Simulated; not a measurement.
# NH₃+ (doublet): inputs that go wrong at scale of all distances = 1.102

5 inputs are run for NH₃+ (doublet) as typed; the log has to tell whether the result can be used and what must change.

Computed with an electronic-structure code, Gaussian basis. Level: the settings change from run to run.

12 further runs of the same task are left out: 8 that didn't finish, 4 set aside as unsound or not needed.

**1. What is computed**

The geometry derives from a PBE0/def2-TZVP stationary point (not a proven minimum). All distances are scaled together.

4 atoms, charge 1, spin multiplicity 2.

Atoms are counted from 1 here; the program's logs count them from 0.

Bond lengths: N1–H2 1.129 Å, N1–H3 1.129 Å, N1–H4 1.129 Å. Angles: H2–N1–H3 120.0°, H2–N1–H4 120.0°, H3–N1–H4 120.0°.

**2. Input 1**

File in.yaml:

```yaml
crystal:
  periodic: [false, false, false]
  atoms:
    - {symbol: N, position_ang: [0.000000, 0.000000, 0.000000]}
    - {symbol: H, position_ang: [1.128471, 0.015158, -0.000077]}
    - {symbol: H, position_ang: [-0.577363, 0.969701, -0.003044]}
    - {symbol: H, position_ang: [-0.551108, -0.984859, 0.003121]}
basis:
  gaussian: {orbitals: "6-31++G**"}
total_charge: 1
magnetization: {spin_polarized: false, initial_magnetization: 1}
correlation: {method: sc_nevpt2, electrons: all, active_space: {window: {electrons: 5, orbitals: 3}}}
output: {forces: true}
```

The run is started by

```sh
dft run in.yaml --threads 1 --pin off --events-out ev --progress --plain --max-ram 2393MiB
```

Output:

```text
Functional definition: HF
  name "HF"
  cite "Fock, Z. Phys. 61, 126 (1930) doi:10.1007/BF01340294"
  parent pbe
  exchange = exact_x
  correlation = 0
350 factors; integrals over basis functions are off by at most 1.1e-3 eV
mean field evaluation 1: about -1517.4517 eV, gradient 3.4e1 eV
mean field evaluation 2: about -1517.4512 eV, gradient 3.4e1 eV
mean field evaluation 4: about -1519.7978 eV, gradient 1.8e0 eV
mean field evaluation 8: about -1519.8106 eV, gradient 3.1e-4 eV
mean field -1519.81061349 eV, -55.8520098812 hartree, gradient 4.3e-7 eV, S^2 0.750000; 0 other end points of the search recorded, 0 dependent functions left out
reference -1519.81061349 eV, -55.8520098812 hartree; 5, 4 occupied and 32, 33 virtual orbitals, 350 factors
state -1519.81061349 eV, -55.8520098812 hartree
state -1519.81061349 eV, -55.8520098812 hartree; corrected -1523.81541260 eV, -55.9991835338 hartree
WARN: 2 active orbitals are nearly empty or full. The corrections depend on them more than the energy does, and are more stable in an active space without them
the calculation of the forces begins
Error: an active orbital is full or empty, and SC-NEVPT2 has no forces then: leave it out of the active space
```

Wall time 0.24 s (1 thread of Intel Xeon Platinum 8488C, shared host).

Diagnosis: The run stopped with an error. It says: «an active orbital is full or empty, and SC-NEVPT2 has no forces then: leave it out of the active space». Cure: drop the forces, or choose an active space whose orbitals are all partly filled.

**3. Input 2**

File in.yaml:

```yaml
crystal:
  periodic: [false, false, false]
  atoms:
    - {symbol: N, position_ang: [0.000000, 0.000000, 0.000000]}
    - {symbol: H, position_ang: [1.128471, 0.015158, -0.000077]}
    - {symbol: H, position_ang: [-0.577363, 0.969701, -0.003044]}
    - {symbol: H, position_ang: [-0.551108, -0.984859, 0.003121]}
basis:
  gaussian: {orbitals: def2-mTZVP}
total_charge: 1
magnetization: {spin_polarized: false, initial_magnetization: 1}
hamiltonian: {xc: pbe}
correlation: {active_space: {window: {electrons: 3, orbitals: 3}}}
scf: {lower_state_search: off}
```

Launched as before.

Output:

```text
Error: invalid value for `correlation.active_space`: it starts from restricted Hartree–Fock orbitals; set hamiltonian.xc: hf without magnetization.spin_polarized
```

Wall time 0.03 s (1 thread of Intel Xeon Platinum 8488C, shared host).

What is wrong: The run was refused. An active space is asked on a functional's orbitals. Cure: start from Hartree-Fock.

**4. Input 3**

File in.yaml:

```yaml
crystal:
  periodic: [false, false, false]
  atoms:
    - {symbol: N, position_ang: [0.000000, 0.000000, 0.000000]}
    - {symbol: H, position_ang: [1.128471, 0.015158, -0.000077]}
    - {symbol: H, position_ang: [-0.577363, 0.969701, -0.003044]}
    - {symbol: H, position_ang: [-0.551108, -0.984859, 0.003121]}
basis:
  gaussian: {orbitals: def2-TZVP}
total_charge: 1
magnetization: {spin_polarized: false, initial_magnetization: 1}
correlation: {active_space: {ras: {orbitals: [3, 1, 44], electrons: 4, max_holes: 2, max_particles: 2}, fixed_orbitals: true}}
```

Launched as before.

Output:

```text
Functional definition: HF
  name "HF"
  cite "Fock, Z. Phys. 61, 126 (1930) doi:10.1007/BF01340294"
  parent pbe
  exchange = exact_x
  correlation = 0
353 factors; integrals over basis functions are off by at most 9.7e-4 eV
mean field evaluation 1: about -1518.1277 eV, gradient 3.3e1 eV
mean field evaluation 2: about -1518.1276 eV, gradient 3.3e1 eV
mean field evaluation 4: about -1520.2636 eV, gradient 1.8e0 eV
mean field evaluation 8: about -1520.2761 eV, gradient 1.8e-4 eV
mean field -1520.27605184 eV, -55.8691144249 hartree, gradient 4.6e-7 eV, S^2 0.750000; 0 other end points of the search recorded, 0 dependent functions left out
reference -1520.27605184 eV, -55.8691144249 hartree; 5, 4 occupied and 44, 45 virtual orbitals, 353 factors
Error: 4 electrons in 48 orbitals form no window around the highest filled level of the reference
```

It took 0.15 s on 1 thread of Intel Xeon Platinum 8488C, shared host.

**Diagnosis.** The run stopped with an error. The electron count of the restricted space is wrong. To mend it, count the correlated electrons again.

**5. Input 4**

File in.yaml:

```yaml
crystal:
  periodic: [false, false, false]
  atoms:
    - {symbol: N, position_ang: [0.000000, 0.000000, 0.000000]}
    - {symbol: H, position_ang: [1.128471, 0.015158, -0.000077]}
    - {symbol: H, position_ang: [-0.577363, 0.969701, -0.003044]}
    - {symbol: H, position_ang: [-0.551108, -0.984859, 0.003121]}
basis:
  gaussian: {orbitals: STO-3G}
total_charge: 1
magnetization: {spin_polarized: false, initial_magnetization: 1}
correlation: {method: dmrg, electrons: all}
accuracy: high
scf: {lower_state_search: light}
```

Same command.

Output:

```text
Error: YAML parse error: error: line 12 column 23: unknown variant `dmrg`, expected one of mp2, rpa, ccsd, ccsd_t, bccd, bccd_t, ccsdt, ccsdt_q, ccsdt_q_b, ccsdtq, fci, sc_nevpt2, fic_nevpt4_sd, fic_mrcisd_q, fic_mrcisd_q_relaxed
  --> <input>:12:23
   |
10 | total_charge: 1
11 | magnetization: {spin_polarized: false, initial_magnetization: 1}
12 | correlation: {method: dmrg, electrons: all}
   |                       ^ unknown variant `dmrg`, expected one of mp2, rpa, ccsd, ccsd_t, bccd, bccd_t, ccsdt, ccsdt_q, ccsdt_q_b, ccsdtq, fci, sc_nevpt2, fic_nevpt4_sd, fic_mrcisd_q, fic_mrcisd_q_relaxed
13 | accuracy: high
14 | scf: {lower_state_search: light}
   |
```

Run time: 0.03 s. Hardware: 1 thread of Intel Xeon Platinum 8488C, shared host.

What is wrong: The run was refused. The method's name isn't one that the program knows. Fix: name one from the list in the message.

**6. Input 5**

File in.yaml:

```yaml
crystal:
  periodic: [false, false, false]
  atoms:
    - {symbol: N, position_ang: [0.000000, 0.000000, 0.000000]}
    - {symbol: H, position_ang: [1.128471, 0.015158, -0.000077]}
    - {symbol: H, position_ang: [-0.577363, 0.969701, -0.003044]}
    - {symbol: H, position_ang: [-0.551108, -0.984859, 0.003121]}
basis:
  gaussian: {orbitals: def2-TZVPP}
total_charge: 1
magnetization: {spin_polarized: false, initial_magnetization: 1}
correlation: {method: ccsdtq, electrons: all}
accuracy: high
output: {forces: true}
```

Same command.

Output:

```text
Functional definition: HF
  name "HF"
  cite "Fock, Z. Phys. 61, 126 (1930) doi:10.1007/BF01340294"
  parent pbe
  exchange = exact_x
  correlation = 0
1229 factors; integrals over basis functions are off by at most 3.4e-9 eV
mean field evaluation 1: about -1518.1748 eV, gradient 3.3e1 eV
mean field evaluation 2: about -1518.1751 eV, gradient 3.3e1 eV
mean field evaluation 4: about -1520.3128 eV, gradient 1.8e0 eV
mean field evaluation 8: about -1520.3253 eV, gradient 1.9e-4 eV
mean field evaluation 16: about -1520.3138 eV, gradient 1.8e0 eV
mean field -1520.32529216 eV, -55.8709239734 hartree, gradient 2.1e-8 eV, S^2 0.750000; 0 other end points of the search recorded, 0 dependent functions left out
reference -1520.32529216 eV, -55.8709239734 hartree; 5, 4 occupied and 68, 69 virtual orbitals, 1229 factors
```

Run time: 99 s. Hardware: 1 thread of Intel Xeon Platinum 8488C, shared host.

What is wrong: The run was cut at its time limit. The job is too large for the time given. Cure: a smaller basis or space, or a lower level; a longer limit helps only where the log shows it near its end.

**7. How the runs ended**

```csv
input,level,ended,cause,time
1,"NEVPT2(5,3)/6-31++G**",stopped by an error,"an active orbital is full or empty, and SC-NEVPT2 has no forces then: leave it out of the active space",0.24 s
2,"CASSCF(3,3)/def2-mTZVP",refused,an active space is asked on a functional's orbitals,0.03 s
3,CISD/def2-TZVP,stopped by an error,the electron count of the restricted space is wrong,0.15 s
4,'dmrg'/STO-3G,refused,the method's name isn't one that the program knows,0.03 s
5,CCSDTQ on ROHF/def2-TZVPP,cut at its time limit,the job is too large for the time given,99 s
```

2 stopped by an error, 2 refused, 1 cut at its time limit.
